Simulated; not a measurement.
# AlH₃+ (doublet): wave-function methods side by side at angle H2–Al1–H3 = 122.1°, aug-cc-pVDZ, part 2 of 2

Gaussian basis; aug-cc-pVDZ, core rule «outside noble gas», up to 5 orbitals frozen. The steps go on from the part before.

### 10 CASSCF and NEVPT2, 3 electrons in 3 orbitals

in.yaml

```yaml
crystal:
  periodic: [false, false, false]
  atoms:
    - {symbol: Al, position_ang: [0.000000, 0.017756, 0.000000]}
    - {symbol: H, position_ang: [0.000000, 0.773054, -1.365400]}
    - {symbol: H, position_ang: [0.000000, 0.773052, 1.365401]}
    - {symbol: H, position_ang: [0.000000, -2.021416, -0.000001]}
basis:
  gaussian: {orbitals: aug-cc-pVDZ}
total_charge: 1
magnetization: {spin_polarized: false, initial_magnetization: 1}
correlation: {method: sc_nevpt2, electrons: outside_noble_gas, active_space: {window: {electrons: 3, orbitals: 3}}}
```

The run is started by

```
$ dft run in.yaml --threads 1 --pin off --events-out ev --progress --plain --max-ram 2393MiB
```

What it wrote:

```text
Functional definition: HF
  name "HF"
  cite "Fock, Z. Phys. 61, 126 (1930) doi:10.1007/BF01340294"
  parent pbe
  exchange = exact_x
  correlation = 0
522 factors; integrals over basis functions are off by at most 5.7e-4 eV
mean field evaluation 1: about -6618.2603 eV, gradient 9.4e0 eV
mean field evaluation 2: about -6618.2596 eV, gradient 9.4e0 eV
mean field evaluation 4: about -6619.4544 eV, gradient 1.3e0 eV
mean field evaluation 8: about -6619.4682 eV, gradient 3.6e-4 eV
mean field evaluation 16: about -6617.2474 eV, gradient 7.3e-7 eV
mean field evaluation 32: about -6616.9655 eV, gradient 1.3e1 eV
mean field -6619.46816475 eV, -243.2609682180 hartree, gradient 5.7e-7 eV, S^2 0.750000; 3 other end points of the search recorded, 0 dependent functions left out
reference -6619.46816475 eV, -243.2609682180 hartree; 8, 7 occupied and 46, 47 virtual orbitals, 522 factors
state -6619.94767578 eV, -243.2785899231 hartree
state -6619.94767578 eV, -243.2785899231 hartree; corrected -6621.04716657 eV, -243.3189954644 hartree
Total energy: -6621.04716657 eV, -243.3189954644 hartree
```

Run time: 3 s. Hardware: 1 thread of Arm Neoverse N1, shared host.

From the report: 9 determinants; active occupations 1.96, 1.00, 0.03.

### 11 CASSCF and MRCISD+Q, 5 electrons in 7 orbitals

Changes to in.yaml since step 10:

```diff
@@ -11,2 +11,2 @@
 magnetization: {spin_polarized: false, initial_magnetization: 1}
-correlation: {method: sc_nevpt2, electrons: outside_noble_gas, active_space: {window: {electrons: 3, orbitals: 3}}}
+correlation: {method: fic_mrcisd_q, electrons: outside_noble_gas, active_space: {window: {electrons: 5, orbitals: 7}, shells: [{species: Al, l: s, shell: 3}, {species: Al, l: p, shell: 3}, {species: H, l: s, shell: 1}]}}
```

Same command.

What it wrote, cut to the lines that bear on the results:

```text
Functional definition: HF
  name "HF"
  cite "Fock, Z. Phys. 61, 126 (1930) doi:10.1007/BF01340294"
  parent pbe
[...]
912 factors; integrals over basis functions are off by at most 2.5e-7 eV
[...]
mean field -6619.46819085 eV, -243.2609691769 hartree, gradient 5.7e-7 eV, S^2 0.750000; 3 other end points of the search recorded, 0 dependent functions left out
reference -6619.46819085 eV, -243.2609691769 hartree; 8, 7 occupied and 46, 47 virtual orbitals, 912 factors
state -6620.63939267 eV, -243.3040100502 hartree
contracted CI cycle   1: correlation 0.00000000 eV, 0.0000000000 hartree, residual 7.20e0 eV
contracted CI cycle   2: correlation -0.86737251 eV, -0.0318753519 hartree, residual 1.71e0 eV
contracted CI cycle   3: correlation -0.91400806 eV, -0.0335891768 hartree, residual 4.70e-1 eV
contracted CI cycle   4: correlation -0.91692969 eV, -0.0336965446 hartree, residual 1.15e-1 eV
contracted CI cycle   5: correlation -0.91711374 eV, -0.0337033083 hartree, residual 2.85e-2 eV
contracted CI cycle   6: correlation -0.91712520 eV, -0.0337037293 hartree, residual 7.01e-3 eV
contracted CI cycle   7: correlation -0.91712587 eV, -0.0337037541 hartree, residual 1.60e-3 eV
contracted CI cycle   8: correlation -0.91712591 eV, -0.0337037554 hartree, residual 3.57e-4 eV
state -6620.63939267 eV, -243.3040100502 hartree; corrected -6621.57552455 eV, -243.3384122621 hartree
Total energy: -6621.57552455 eV, -243.3384122621 hartree
Checks for a lower state left out: starts, orbital_swaps
```

Run time: 4 s. Hardware: 1 thread of Arm Neoverse N1, shared host.

From the report: 196 determinants; active occupations 1.96, 1.95, 1.00, 0.04, 0.02, 0.01, 0.01.

### 12 CASSCF and NEVPT2, 5 electrons in 7 orbitals

in.yaml

```yaml
crystal:
  periodic: [false, false, false]
  atoms:
    - {symbol: Al, position_ang: [0.000000, 0.017756, 0.000000]}
    - {symbol: H, position_ang: [0.000000, 0.773054, -1.365400]}
    - {symbol: H, position_ang: [0.000000, 0.773052, 1.365401]}
    - {symbol: H, position_ang: [0.000000, -2.021416, -0.000001]}
basis:
  gaussian: {orbitals: aug-cc-pVDZ}
total_charge: 1
magnetization: {spin_polarized: false, initial_magnetization: 1}
correlation: {method: sc_nevpt2, electrons: outside_noble_gas, active_space: {window: {electrons: 5, orbitals: 7}, shells: [{species: Al, l: s, shell: 3}, {species: Al, l: p, shell: 3}, {species: H, l: s, shell: 1}]}}
```

Same command.

What it wrote:

```text
Functional definition: HF
  name "HF"
  cite "Fock, Z. Phys. 61, 126 (1930) doi:10.1007/BF01340294"
  parent pbe
  exchange = exact_x
  correlation = 0
912 factors; integrals over basis functions are off by at most 2.5e-7 eV
mean field evaluation 1: about -6618.2603 eV, gradient 9.4e0 eV
mean field evaluation 2: about -6618.2596 eV, gradient 9.4e0 eV
mean field evaluation 4: about -6619.4544 eV, gradient 1.3e0 eV
mean field evaluation 8: about -6619.4682 eV, gradient 3.6e-4 eV
mean field evaluation 16: about -6617.2474 eV, gradient 7.4e-7 eV
mean field evaluation 32: about -6616.9383 eV, gradient 1.3e1 eV
mean field -6619.46819085 eV, -243.2609691769 hartree, gradient 5.7e-7 eV, S^2 0.750000; 3 other end points of the search recorded, 0 dependent functions left out
reference -6619.46819085 eV, -243.2609691769 hartree; 8, 7 occupied and 46, 47 virtual orbitals, 912 factors
state -6620.63939267 eV, -243.3040100502 hartree
state -6620.63939267 eV, -243.3040100502 hartree; corrected -6621.32330692 eV, -243.3291434350 hartree
Total energy: -6621.32330692 eV, -243.3291434350 hartree
Checks for a lower state left out: starts, orbital_swaps
```

It took 2.5 s on 1 thread of Arm Neoverse N1, shared host.

From the report: 196 determinants; active occupations 1.96, 1.95, 1.00, 0.04, 0.02, 0.01, 0.01.

### 13 Full CI

Changes to in.yaml since step 12:

```diff
@@ -11,2 +11,2 @@
 magnetization: {spin_polarized: false, initial_magnetization: 1}
-correlation: {method: sc_nevpt2, electrons: outside_noble_gas, active_space: {window: {electrons: 5, orbitals: 7}, shells: [{species: Al, l: s, shell: 3}, {species: Al, l: p, shell: 3}, {species: H, l: s, shell: 1}]}}
+correlation: {method: fci, electrons: outside_noble_gas}
```

The command is unchanged.

What it wrote, cut to the lines that bear on the results:

```text
Functional definition: HF
  name "HF"
  cite "Fock, Z. Phys. 61, 126 (1930) doi:10.1007/BF01340294"
  parent pbe
[...]
912 factors; integrals over basis functions are off by at most 2.5e-7 eV
[...]
mean field -6619.46819085 eV, -243.2609691769 hartree, gradient 5.7e-7 eV, S^2 0.750000; 3 other end points of the search recorded, 0 dependent functions left out
determinant -6619.46819085 eV, -243.2609691769 hartree, with singles and doubles -6621.56799046 eV, -243.3381353893 hartree
determinant -6617.24739479 eV, -243.1793564272 hartree, with singles and doubles -6620.11885247 eV, -243.2848805505 hartree
5 core orbitals not correlated: weight in the atoms' cores, before any rotation towards them, 1.000 or more for the frozen orbitals, at most 0.000 for the correlated occupied ones
reference -6619.46819085 eV, -243.2609691769 hartree; 3, 2 occupied and 46, 47 virtual orbitals, 912 factors
state -6621.58448532 eV, -243.3387415644 hartree
Total energy: -6621.58448532 eV, -243.3387415644 hartree
```

Wall time 1.9 min (1 thread of Arm Neoverse N1, shared host); peak memory 0.69 GiB.

From the report: 5,506,096 determinants, symmetry A1.

### 14 Natural occupations

Natural occupations of the FCI state about the gap (report; correlated orbitals 1 to 10): 1.947, 1.934, 1.002, 0.040, 0.022, 0.012, 0.012, 0.008, 0.006, 0.005. The count of effectively unpaired electrons, Σ n²(2 − n)², is 1.04; a single determinant of this spin has 1.

### 15 All levels against the top one

The yardstick is full CI for this spin, exact in this basis with these frozen cores. Rows without a time come out of other runs: HF, MP2 and CCSD of CCSD(T), CCSDT of CCSDT(Q), CASSCF and MRCISD of the multireference runs.

Differences are taken before rounding.

```csv
method,energy from the lowest RHF (meV),from FCI (meV),time
RHF,0.0,+2116.3,
UHF,-18.9,+2097.4,
RMP2,-1525.9,+590.4,
UMP2,-1533.7,+582.6,
CISD,-2028.4,+87.9,2.3 s
RCCSD,-2075.7,+40.6,
UCCSD,-2076.2,+40.1,
RCCSD(T),-2103.5,+12.8,2.7 s
UCCSD(T),-2103.7,+12.7,2.4 s
BCCD(T),-2103.7,+12.6,3.4 s
RCCSDT,-2115.7,+0.7,
UCCSDT,-2115.7,+0.6,
RCCSDT(Q),-2116.2,+0.2,30 s
UCCSDT(Q),-2116.3,+0.1,28 s
CASSCF pair,-479.5,+1636.8,
NEVPT2 pair,-1579.0,+537.3,3 s
MRCISD pair,-2056.5,+59.8,
MRCISD+Q pair,-2132.5,-16.2,3.5 s
CASSCF valence,-1171.2,+945.1,
NEVPT2 valence,-1855.1,+261.2,2.5 s
MRCISD valence,-2088.4,+28.0,
MRCISD+Q valence,-2107.4,+9.0,4 s
FCI,-2116.3,0,1.9 min
```

Among the levels timed on like hardware and quicker than the yardstick, those that no quicker one beats, quickest first: CISD (2.3 s, +87.9 meV); UCCSD(T) (2.4 s, +12.7 meV); BCCD(T) (3.4 s, +12.6 meV); MRCISD+Q valence (4 s, +9.0 meV); UCCSDT(Q) (28 s, +0.1 meV).

### 16 Outcome

What follows sums up all 2 parts.

```
                         quantity                                                                                                                             value
         FCI below the RHF energy                                                                                                                        -2.1163 eV
                    RMP2 from FCI                                                                                                                        +590.4 meV
                    UMP2 from FCI                                                                                                                        +582.6 meV
                   RCCSD from FCI                                                                                                                         +40.6 meV
                RCCSD(T) from FCI                                                                                                                         +12.8 meV
                UCCSD(T) from FCI                                                                                                                         +12.7 meV
               RCCSDT(Q) from FCI                                                                                                                          +0.2 meV
               UCCSDT(Q) from FCI                                                                                                                          +0.1 meV
             NEVPT2 pair from FCI                                                                                                                        +537.3 meV
           MRCISD+Q pair from FCI                                                                                                                         -16.2 meV
          NEVPT2 valence from FCI                                                                                                                        +261.2 meV
levels within 1 kcal/mol (43 meV)  RCCSD, UCCSD, RCCSD(T), UCCSD(T), BCCD(T), RCCSDT, UCCSDT, RCCSDT(Q), UCCSDT(Q), MRCISD+Q pair, MRCISD valence, MRCISD+Q valence
                    T1 diagnostic                                                                                                                             0.028
   effectively unpaired electrons                                                                                                                              1.04
```

What this shows: RCCSD(T) lands +12.8 meV from the yardstick (0.6 % of the correlation energy). MRCISD+Q pair falls below full CI: the +Q correction isn't variational, and the cores differ from full CI's. One determinant dominates. Of the multireference levels listed MRCISD+Q valence comes nearest in total energy (+9.0 meV), which doesn't show that its space is the better one. These misses are within one basis, not against nature; the frozen cores of restricted and unrestricted runs differ, which can shift their rows.

UCCSDT(Q) reaches 0.1 meV from the reference in 28 s, where FCI took 1.9 min; the quickest level in the cost chart, CISD, takes 2.3 s and misses by 87.9 meV.
